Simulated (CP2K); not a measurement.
**PBE/aug-cc-pVDZ run of C2H5N (N-methylmethanimine)**

Aim: the energy change on altering one bond length of C2H5N (N-methylmethanimine) at PBE/aug-cc-pVDZ, from 2 runs. 

The results are computed with CP2K 2026.2.

**The experiment to reproduce.**

From NIST CCCBDB, for the gas: dipole moment 1.53 D.

The results are compared with them further down.

**1. The system as given**

The species is C2H5N (8 atoms), meant as a singlet with charge 0. As SMILES, `C=NC`. The coordinates come from a PBE0-D4/def2-TZVP relaxation.

Bond lengths: C1–N2 1.257 Å, N2–C3 1.439 Å, C1–H4 1.100 Å, C1–H5 1.090 Å, C3–H6 1.100 Å, C3–H7 1.093 Å, C3–H8 1.093 Å. Angles: C1–N2–C3 117.9°, N2–C1–H4 123.2°, N2–C1–H5 119.4°, N2–C3–H6 113.7°, N2–C3–H7 109.0°, N2–C3–H8 109.1°, H4–C1–H5 117.3°, H6–C3–H7 109.1°, H6–C3–H8 109.1°, H7–C3–H8 106.7°.

**2. A single-point energy at PBE/aug-cc-pVDZ**

molecule.inp reads:

```
&GLOBAL
 PROJECT_NAME molecule
 RUN_TYPE ENERGY
 PRINT_LEVEL MEDIUM
&END GLOBAL

&FORCE_EVAL
 METHOD QS
 &DFT
  BASIS_SET_FILE_NAME ./aug_cc_pvdz.basis
  POTENTIAL_FILE_NAME POTENTIAL
  CHARGE 0
  MULTIPLICITY 1
  &QS
   METHOD GAPW
   EPS_DEFAULT 1.0E-10
  &END QS
  &MGRID
   CUTOFF 280
   REL_CUTOFF 50
   NGRIDS 4
  &END MGRID
  &POISSON
   PERIODIC NONE
   POISSON_SOLVER WAVELET
  &END POISSON
  &SCF
   SCF_GUESS ATOMIC
   EPS_SCF 1.0E-07
   MAX_SCF 150
   ADDED_MOS 5
   &DIAGONALIZATION
    ALGORITHM STANDARD
   &END DIAGONALIZATION
   &MIXING
    METHOD DIRECT_P_MIXING
    ALPHA 0.4
   &END MIXING
  &END SCF
  &XC
   &XC_FUNCTIONAL
    &GGA_X_PBE
    &END GGA_X_PBE
    &GGA_C_PBE
    &END GGA_C_PBE
   &END XC_FUNCTIONAL
  &END XC
  &PRINT
   &MOMENTS
    PERIODIC F
    REFERENCE COM
    MAX_MOMENT 1
   &END MOMENTS
   &MO ON
    ENERGIES T
    OCCUPATION_NUMBERS T
    NDIGITS 6
    &EACH
     QS_SCF 0
    &END EACH
    ADD_LAST NUMERIC
   &END MO
   &LOWDIN ON
   &END LOWDIN
   &HIRSHFELD OFF
   &END HIRSHFELD
   &MO_MOLDEN ON
    NDIGITS 8
   &END MO_MOLDEN
  &END PRINT
 &END DFT
 &SUBSYS
  &CELL
   ABC [angstrom] 14.6 14.6 14.6
   PERIODIC NONE
  &END CELL
  &COORD
   SCALED T
   C    0.45888699   0.55470890   0.45936986
   N    0.53808562   0.52490068   0.47518493
   C    0.55025685   0.46480479   0.55234247
   H    0.39896233   0.53714726   0.50152055
   H    0.44777055   0.60027055   0.40131507
   H    0.48679110   0.45143493   0.59067123
   H    0.57851027   0.39972945   0.52836301
   H    0.60103767   0.49448973   0.59868493
  &END COORD
  &KIND C
   BASIS_SET aug-cc-pVDZ
   POTENTIAL ALL
   LEBEDEV_GRID 194
   RADIAL_GRID 100
  &END KIND
  &KIND N
   BASIS_SET aug-cc-pVDZ
   POTENTIAL ALL
   LEBEDEV_GRID 194
   RADIAL_GRID 100
  &END KIND
  &KIND H
   BASIS_SET aug-cc-pVDZ
   POTENTIAL ALL
   LEBEDEV_GRID 194
   RADIAL_GRID 100
  &END KIND
 &END SUBSYS
&END FORCE_EVAL
```

Started as:

```console
$ OMP_NUM_THREADS=1 cp2k.psmp -i molecule.inp -o molecule.out
```

What it wrote:

```text
CP2K| version string:                                       CP2K version 2026.2
[...]
 GLOBAL| Method name                                                        CP2K
[...]
 GLOBAL| Run type                                                         ENERGY
[...]
 DFT| Spin restricted Kohn-Sham (RKS) calculation                            RKS
 DFT| Multiplicity                                                             1
[...]
 DFT| Charge                                                                   0
[...]
 FUNCTIONAL| GGA_X_PBE:
[...]
 FUNCTIONAL| GGA_C_PBE:
[...]
 QS| Method:                                                                GAPW
[...]
 QS| Density cutoff [a.u.]:                                                140.0
[...]
 QS| Relative density cutoff [a.u.]:                                        25.0
[...]
                             - Atoms:                                          8
[...]
                             - Spherical basis functions:                    114
[...]
 Number of electrons:                                                         24
[...]
     1 P_Mix/Diag. 0.40E+00    4.0     0.94612944      -134.1485100943 -1.34E+02
[...]
    16 DIIS/Diag.  0.18E-07    3.4     0.00000003      -133.7773426820 -2.84E-13
  *** SCF run converged in    16 steps ***
[...]
  Overlap energy of the core charge distribution:               0.00000669350178
  Self energy of the core charge distribution:               -113.07743977563398
  Core Hamiltonian energy:                                    -19.50491063870849
  Hartree energy:                                              42.90366374963957
  Exchange-correlation energy:                                 -8.04681193230014
[...]
                     Mulliken Population Analysis
 #  Atom  Element  Kind  Atomic population                           Net charge
       1     C        1          5.309534                              0.690466
       2     N        2          7.250144                             -0.250144
       3     C        1          5.106000                              0.894000
       4     H        3          1.277079                             -0.277079
       5     H        3          1.360718                             -0.360718
       6     H        3          1.226516                             -0.226516
       7     H        3          1.234317                             -0.234317
       8     H        3          1.235692                             -0.235692
 # Total charge                             24.000000                  0.000000
[...]
  Dipole moment [Debye]
    X= -0.1104402E+01 Y= -0.3462028E+00 Z=  0.8020963E+00  Total=      1.4081614
 ENERGY| Total FORCE_EVAL ( QS ) energy [hartree]           -133.777342682027523
[...]
```

It took 58 s on 1 thread of Arm Neoverse V1, shared host; peak memory 1.3 GiB.

**3. The distorted shape**

job.inp reads:

```
&GLOBAL
 PROJECT_NAME job
 RUN_TYPE ENERGY
 PRINT_LEVEL MEDIUM
&END GLOBAL

&FORCE_EVAL
 METHOD QS
 &DFT
  BASIS_SET_FILE_NAME ./aug_cc_pvdz.basis
  POTENTIAL_FILE_NAME POTENTIAL
  &QS
   METHOD GAPW
   EPS_DEFAULT 1.0E-10
  &END QS
  &MGRID
   CUTOFF 280
   REL_CUTOFF 50
   NGRIDS 4
  &END MGRID
  &POISSON
   PERIODIC NONE
   POISSON_SOLVER WAVELET
  &END POISSON
  ! SCF settings
  &SCF
   SCF_GUESS ATOMIC
   EPS_SCF 1.0E-07
   MAX_SCF 150
   ADDED_MOS 5
   &DIAGONALIZATION
    ALGORITHM STANDARD
   &END DIAGONALIZATION
   &MIXING
    METHOD DIRECT_P_MIXING
    ALPHA 0.4
   &END MIXING
  &END SCF
  &XC
   &XC_FUNCTIONAL
    &GGA_X_PBE
    &END GGA_X_PBE
    &GGA_C_PBE
    &END GGA_C_PBE
   &END XC_FUNCTIONAL
  &END XC
  &PRINT
   &MOMENTS
    PERIODIC F
    REFERENCE COM
    MAX_MOMENT 1
   &END MOMENTS
   &MO ON
    ENERGIES T
    OCCUPATION_NUMBERS T
    NDIGITS 6
    &EACH
     QS_SCF 0
    &END EACH
    ADD_LAST NUMERIC
   &END MO
   &LOWDIN ON
   &END LOWDIN
   &HIRSHFELD OFF
   &END HIRSHFELD
   &MO_MOLDEN ON
    NDIGITS 8
   &END MO_MOLDEN
  &END PRINT
 &END DFT
 &SUBSYS
  ! vacuum box
  &CELL
   ABC 14.7 14.7 14.7
   PERIODIC NONE
  &END CELL
  &COORD
   C      6.815386     8.148750     6.756800
   N      7.971686     7.713550     6.987700
   C      8.149386     6.836150     8.114200
   H      5.809214     7.853879     7.464537
   H      6.653086     8.813950     5.909200
   H      7.222786     6.640950     8.673800
   H      8.561886     5.886050     7.764100
   H      8.890786     7.269550     8.790800
  &END COORD
  &KIND C
   BASIS_SET aug-cc-pVDZ
   POTENTIAL ALL
   LEBEDEV_GRID 194
   RADIAL_GRID 100
  &END KIND
  &KIND N
   BASIS_SET aug-cc-pVDZ
   POTENTIAL ALL
   LEBEDEV_GRID 194
   RADIAL_GRID 100
  &END KIND
  &KIND H
   BASIS_SET aug-cc-pVDZ
   POTENTIAL ALL
   LEBEDEV_GRID 194
   RADIAL_GRID 100
  &END KIND
 &END SUBSYS
&END FORCE_EVAL
```

Started as:

```console
$ OMP_NUM_THREADS=1 cp2k.psmp -i job.inp > job.out 2>&1
```

What it wrote:

```text
CP2K| version string:                                       CP2K version 2026.2
[...]
 GLOBAL| Method name                                                        CP2K
[...]
 GLOBAL| Run type                                                         ENERGY
[...]
 DFT| Spin restricted Kohn-Sham (RKS) calculation                            RKS
 DFT| Multiplicity                                                             1
[...]
 DFT| Charge                                                                   0
[...]
 FUNCTIONAL| GGA_X_PBE:
[...]
 FUNCTIONAL| GGA_C_PBE:
[...]
 QS| Method:                                                                GAPW
[...]
 QS| Density cutoff [a.u.]:                                                140.0
[...]
 QS| Relative density cutoff [a.u.]:                                        25.0
[...]
                             - Atoms:                                          8
[...]
                             - Spherical basis functions:                    114
[...]
 Number of electrons:                                                         24
[...]
     1 P_Mix/Diag. 0.40E+00    4.0     0.94660607      -134.1045708782 -1.34E+02
[...]
    16 DIIS/Diag.  0.38E-07    3.4     0.00000005      -133.7688558278 -2.84E-14
  *** SCF run converged in    16 steps ***
[...]
  Overlap energy of the core charge distribution:               0.00000602268110
  Self energy of the core charge distribution:               -113.07743977563398
  Core Hamiltonian energy:                                    -19.64442390594301
  Hartree energy:                                              43.01465796154321
  Exchange-correlation energy:                                 -7.99835995076581
[...]
                     Mulliken Population Analysis
 #  Atom  Element  Kind  Atomic population                           Net charge
       1     C        1          5.680266                              0.319734
       2     N        2          7.196025                             -0.196025
       3     C        1          5.077908                              0.922092
       4     H        3          0.981253                              0.018747
       5     H        3          1.374013                             -0.374013
       6     H        3          1.225885                             -0.225885
       7     H        3          1.231609                             -0.231609
       8     H        3          1.233042                             -0.233042
 # Total charge                             24.000000                 -0.000000
[...]
  Dipole moment [Debye]
    X= -0.8780497E+00 Y= -0.3323064E+00 Z=  0.7135687E+00  Total=      1.1792282
 ENERGY| Total FORCE_EVAL ( QS ) energy [hartree]           -133.768855827827281
[...]
```

Wall time 57 s (1 thread of Arm Neoverse V1, shared host); peak memory 1.3 GiB.

**4. Outcome**

Level: PBE/aug-cc-pVDZ.

| quantity | value |
| --- | --- |
| first shape: total energy | -133.77734 Eh |
| first shape: dipole moment | 1.41 D |
| first shape: HOMO energy | -5.90 eV |
| first shape: LUMO energy | -1.51 eV |
| first shape: HOMO–LUMO gap | 4.39 eV |
| distorted shape: total energy | -133.76886 Eh |
| distorted shape: dipole moment | 1.18 D |
| distorted shape: HOMO energy | -6.02 eV |
| distorted shape: LUMO energy | -1.53 eV |
| distorted shape: HOMO–LUMO gap | 4.49 eV |
| energy change with the C1–H4 bond stretched from 1.100 to 1.265 Å | 0.231 eV |

**Reading.** With the C1–H4 bond stretched from 1.100 to 1.265 Å the energy rises by 0.23 eV (22.3 kJ/mol). The first shape isn't relaxed at this level, so the change isn't measured from a minimum. The measured dipole moment is 1.53 D (NIST CCCBDB); the computed value is 0.12 D (8 %) too low.
